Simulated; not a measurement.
# The beryllium atom (singlet): density functionals in 6-31++G**, part 2 of 2

Gaussian basis; 6-31++G**, all electrons in the functionals, frozen cores in the correlation of double hybrids and RPA. Earlier steps stand in the parts before.

## Step 15: wB97M-V (unrestricted)

in.yaml reads:

```yaml
crystal:
  periodic: [false, false, false]
  atoms:
    - {symbol: Be, position_ang: [0.000000, 0.000000, 0.000000]}
basis:
  gaussian: {orbitals: "6-31++G**"}
magnetization: {spin_polarized: true, initial_magnetization: 0}
hamiltonian: {xc: {name: wB97M-V}}
output: {orbitals: {seedname: orbitals}}
```

Started as:

```sh
$ dft run in.yaml --threads 1 --pin off --events-out ev --progress --plain --max-ram 3916MiB
```

What it wrote:

```text
Functional definition: wB97M-V
  name "wB97M-V"
  cite "Mardirossian & Head-Gordon, J. Chem. Phys. 144, 214110 (2016) doi:10.1063/1.4952647"
  cite "Becke, J. Chem. Phys. 107, 8554 (1997) doi:10.1063/1.475007"
  cite "Vydrov & Van Voorhis, J. Chem. Phys. 133, 244103 (2010) doi:10.1063/1.3521275"
  # Of w^i u^j: cxij and so on, Table III.
  parameter omega = 0.3/bohr
  parameter cx = 0.15
  parameter cx01 = 1.007
  parameter cx10 = 0.259
  parameter css00 = 0.443
  parameter css04 = -1.437
  parameter css10 = -4.535
  parameter css20 = -3.390
  parameter css43 = 4.278
  parameter cos00 = 1.000
  parameter cos10 = 1.358
  parameter cos20 = 2.924
  parameter cos21 = -8.812
  parameter cos60 = -1.390
  parameter cos61 = 9.142
  parameter b = 6.0
  parameter c = 0.01
  gx(w, u) = 1 - cx + cx01*u + cx10*w
  gss(w, u) = css00 + css04*u^4 + css10*w + css20*w^2 + css43*w^4*u^3
  gos(w, u) = cos00 + cos10*w + (cos20 + cos21*u)*w^2 + (cos60 + cos61*u)*w^6
  exchange = spin_sum(e_x_unif_sr(omega)*gx(b97_w, b97_u_x)) + cx*exact_x_sr(omega) + exact_x_lr(omega)
  correlation = spin_sum(e_c_pw_mod_same_spin*gss(b97_w, b97_u_same))
      + integral(e_c_pw_mod_opposite_spin*gos(b97_w_opposite, b97_u_opposite)) + vv10(b, c)
138 factors; their error is unknown
45 factors; integrals over basis functions are off by at most 1.7e-4 eV
mean field evaluation 1: about -398.9080 eV, gradient 1.1e-1 eV
mean field evaluation 2: about -398.9081 eV, gradient 1.0e-1 eV
mean field evaluation 4: about -398.8976 eV, gradient 1.0e-1 eV
mean field evaluation 8: about -398.8976 eV, gradient 4.6e-5 eV
mean field -398.89760740 eV, -14.6592166893 hartree, gradient 4.5e-5 eV, S^2 0.000000; 0 other end points of the search recorded, 0 dependent functions left out
reference -398.89764710 eV, -14.6592181482 hartree; 2, 2 occupied and 17, 17 virtual orbitals, 138 factors
Total energy: -398.89764710 eV, -14.6592181482 hartree
```

It took 0.68 s on 1 thread of Intel Xeon, shared host.

From the report: ⟨S²⟩ of the determinant 0.000 (pure singlet: 0.00).

## Step 16: HSE06 (unrestricted)

Changes to in.yaml since step 15:

```diff
@@ -7,3 +7,2 @@
 magnetization: {spin_polarized: true, initial_magnetization: 0}
-hamiltonian: {xc: {name: wB97M-V}}
-output: {orbitals: {seedname: orbitals}}
+hamiltonian: {xc: {name: HSE06}}
```

Same command.

What it wrote:

```text
Functional definition: HSE06
  name "HSE06"
  cite "Heyd, Scuseria & Ernzerhof, J. Chem. Phys. 118, 8207 (2003) doi:10.1063/1.1564060"
  cite "Krukau, Vydrov, Izmaylov & Scuseria, J. Chem. Phys. 125, 224106 (2006) doi:10.1063/1.2404663"
  cite "Heyd & Scuseria, J. Chem. Phys. 120, 7274 (2004) doi:10.1063/1.1668634"
  cite "Ernzerhof & Perdew, J. Chem. Phys. 109, 3313 (1998) doi:10.1063/1.476928"
  cite "Perdew, Burke & Ernzerhof, Phys. Rev. Lett. 77, 3865 (1996) doi:10.1103/PhysRevLett.77.3865"
  parent pbe
  parameter a = 0.25
  parameter omega = 0.11/bohr
  # The whole range is PBE's own exchange, as in plane waves. The composition of these papers is wPBEh.
  exchange = pbe_x - a*pbe_x_sr(omega) + a*exact_x_sr(omega)
  correlation = pbe_c
138 factors; their error is unknown
20 factors; integrals over basis functions are off by at most 1.5e-5 eV
mean field evaluation 1: about -398.1833 eV, gradient 1.4e-1 eV
mean field evaluation 2: about -398.1832 eV, gradient 1.3e-1 eV
mean field evaluation 4: about -398.1725 eV, gradient 1.0e-1 eV
mean field evaluation 8: about -398.1725 eV, gradient 3.4e-5 eV
mean field evaluation 16: about -398.1725 eV, gradient 1.3e-6 eV
mean field -398.17251953 eV, -14.6325702016 hartree, gradient 1.3e-6 eV, S^2 0.000000; 1 other end points of the search recorded, 0 dependent functions left out
reference -398.17256306 eV, -14.6325718012 hartree; 2, 2 occupied and 17, 17 virtual orbitals, 138 factors
Total energy: -398.17256306 eV, -14.6325718012 hartree
```

Wall time 0.47 s (1 thread of Intel Xeon, shared host).

From the report: ⟨S²⟩ of the determinant 0.000 (pure singlet: 0.00).

## Step 17: B2PLYP (unrestricted)

Changes to in.yaml since step 16:

```diff
@@ -7,2 +7,3 @@
 magnetization: {spin_polarized: true, initial_magnetization: 0}
-hamiltonian: {xc: {name: HSE06}}
+hamiltonian: {xc: {name: B2PLYP}}
+correlation: {electrons: outside_noble_gas}
```

Launched as before.

What it wrote:

```text
Functional definition: B2PLYP
  name "B2PLYP"
  cite "Grimme, J. Chem. Phys. 124, 034108 (2006) doi:10.1063/1.2148954"
  cite "Becke, Phys. Rev. A 38, 3098 (1988) doi:10.1103/PhysRevA.38.3098"
  cite "Lee, Yang & Parr, Phys. Rev. B 37, 785 (1988) doi:10.1103/PhysRevB.37.785"
  parameter a = 0.53
  parameter c = 0.27
  exchange = (1 - a)*b88_x + a*exact_x
  correlation = (1 - c)*lyp_c + c*(mp2_os + mp2_ss)
88 factors; integrals over basis functions are off by at most 1.6e-4 eV
mean field evaluation 1: about -398.2607 eV, gradient 6.4e-2 eV
mean field evaluation 2: about -398.2607 eV, gradient 6.4e-2 eV
mean field evaluation 4: about -398.2608 eV, gradient 5.4e-4 eV
mean field evaluation 8: about -398.2608 eV, gradient 4.5e-7 eV
mean field evaluation 16: about -397.3139 eV, gradient 3.7e0 eV
mean field -398.26075193 eV, -14.6358126827 hartree, gradient 5.2e-7 eV, S^2 0.000000; 2 other end points of the search recorded, 0 dependent functions left out
1 core orbitals not correlated: weight in the atoms' cores, before any rotation towards them, 1.000 or more for the frozen orbitals, at most 0.000 for the correlated occupied ones
reference -398.26085745 eV, -14.6358165602 hartree; 1, 1 occupied and 17, 17 virtual orbitals, 88 factors
second order -0.98639612 eV of doubles, -0.00000000 eV of singles
Total energy: -398.52718440 eV, -14.6456038952 hartree
```

Run time: 0.44 s. Hardware: 1 thread of Intel Xeon, shared host.

From the report: ⟨S²⟩ of the determinant 0.000 (pure singlet: 0.00).

## Step 18: PBE-QIDH (unrestricted)

Changes to in.yaml since step 17:

```diff
@@ -7,3 +7,3 @@
 magnetization: {spin_polarized: true, initial_magnetization: 0}
-hamiltonian: {xc: {name: B2PLYP}}
+hamiltonian: {xc: {name: PBE-QIDH}}
 correlation: {electrons: outside_noble_gas}
```

Launched as before.

What it wrote:

```text
Functional definition: PBE-QIDH
  name "PBE-QIDH"
  cite "Brémond, Sancho-García, Pérez-Jiménez & Adamo, J. Chem. Phys. 141, 031101 (2014) doi:10.1063/1.4890314"
  cite "Perdew, Burke & Ernzerhof, Phys. Rev. Lett. 77, 3865 (1996) doi:10.1103/PhysRevLett.77.3865"
  parameter a = 3^(-1/3)
  parameter c = 1/3
  exchange = (1 - a)*pbe_x + a*exact_x
  correlation = (1 - c)*pbe_c + c*(mp2_os + mp2_ss)
88 factors; integrals over basis functions are off by at most 1.6e-4 eV
mean field evaluation 1: about -397.7762 eV, gradient 1.3e-1 eV
mean field evaluation 2: about -397.7760 eV, gradient 1.3e-1 eV
mean field evaluation 4: about -397.7762 eV, gradient 2.0e-3 eV
mean field evaluation 8: about -397.7762 eV, gradient 5.9e-6 eV
mean field evaluation 16: about -397.7718 eV, gradient 1.3e-1 eV
mean field evaluation 32: about -397.7717 eV, gradient 1.3e-1 eV
mean field -397.77621493 eV, -14.6180062761 hartree, gradient 5.9e-6 eV, S^2 0.000000; 4 other end points of the search recorded, 0 dependent functions left out
1 core orbitals not correlated: weight in the atoms' cores, before any rotation towards them, 1.000 or more for the frozen orbitals, at most 0.000 for the correlated occupied ones
reference -397.77622810 eV, -14.6180067603 hartree; 1, 1 occupied and 17, 17 virtual orbitals, 88 factors
second order -0.86346092 eV of doubles, -0.00000000 eV of singles
Total energy: -398.06404841 eV, -14.6285839615 hartree
```

Wall time 0.73 s (1 thread of Intel Xeon, shared host).

From the report: ⟨S²⟩ of the determinant 0.000 (pure singlet: 0.00).

## Step 19: RPA-PBE

in.yaml reads:

```yaml
crystal:
  periodic: [false, false, false]
  atoms:
    - {symbol: Be, position_ang: [0.000000, 0.000000, 0.000000]}
basis:
  gaussian: {orbitals: "6-31++G**"}
magnetization: {spin_polarized: true, initial_magnetization: 0}
hamiltonian: {xc: {name: PBE}}
correlation: {method: rpa, electrons: outside_noble_gas}
```

Launched as before.

What it wrote:

```text
Functional definition: PBE
  name "PBE"
  cite "Perdew, Burke & Ernzerhof, Phys. Rev. Lett. 77, 3865 (1996) doi:10.1103/PhysRevLett.77.3865"
  parent pbe
  parameter kappa = 0.804
  parameter beta = 0.06672455060314922
  exchange = pbe_x(kappa = kappa, mu = beta*pi^2/3)
  correlation = pbe_c(beta = beta)
88 factors; integrals over basis functions are off by at most 1.6e-4 eV
mean field evaluation 1: about -398.0353 eV, gradient 3.6e-1 eV
mean field evaluation 2: about -398.0351 eV, gradient 3.5e-1 eV
mean field evaluation 4: about -398.0353 eV, gradient 1.1e-3 eV
mean field evaluation 8: about -398.0353 eV, gradient 5.9e-7 eV
mean field evaluation 16: about -397.0025 eV, gradient 3.7e0 eV
mean field -398.03528575 eV, -14.6275269534 hartree, gradient 3.2e-7 eV, S^2 0.000000; 2 other end points of the search recorded, 0 dependent functions left out
1 core orbitals not correlated: weight in the atoms' cores, before any rotation towards them, 1.000 or more for the frozen orbitals, at most 0.000 for the correlated occupied ones
reference -396.41653568 eV, -14.5680389856 hartree; 1, 1 occupied and 17, 17 virtual orbitals, 88 factors
Total energy: -398.51489478 eV, -14.6451522600 hartree
```

It took 0.44 s on 1 thread of Intel Xeon, shared host.

From the report: ⟨S²⟩ of the determinant 0.000 (pure singlet: 0.00).

## Step 20: Side by side

```tsv
functional	energy (eV)	⟨S²⟩	time
SPW92	-393.0298	0.000	0.16 s
PBE	-398.0353	0.000	0.25 s
BLYP	-398.8867	0.000	0.32 s
revPBE	-398.9726	0.000	0.28 s
r2SCAN	-398.5369	0.000	0.86 s
B97M-V	-399.6145	0.000	0.65 s
PBE0	-398.2171	0.000	0.29 s
B3LYP	-399.2113	0.000	0.31 s
r2SCANh	-398.5550	0.000	0.93 s
r2SCAN0	-398.5826	0.000	0.82 s
BHLYP	-398.9553	0.000	0.29 s
CAM-B3LYP	-398.5839	0.000	0.37 s
wB97X-V	-398.9295	0.000	0.75 s
wB97M-V	-398.8976	0.000	0.68 s
HSE06	-398.1726	0.000	0.47 s
B2PLYP	-398.5272	0.000	0.44 s
PBE-QIDH	-398.0640	0.000	0.73 s
RPA-PBE	-398.5149	0.000	0.44 s
```

Orbital levels of the runs that wrote orbitals: PBE HOMO -5.58, LUMO -1.96 eV; PBE0 HOMO -6.45, LUMO -1.18 eV; wB97M-V HOMO -8.27, LUMO 0.22 eV.

## Step 21: Results

This closing draws on all 2 parts.

| quantity | value |
| --- | --- |
| spread of total energies | 6.6 eV |
| quickest, slowest | SPW92 0.16 s, r2SCANh 0.93 s |

What this shows: Total energies of different functionals can't be ranked; only differences within one functional count. These atomic energies are the zero for atomisation energies at the same level.
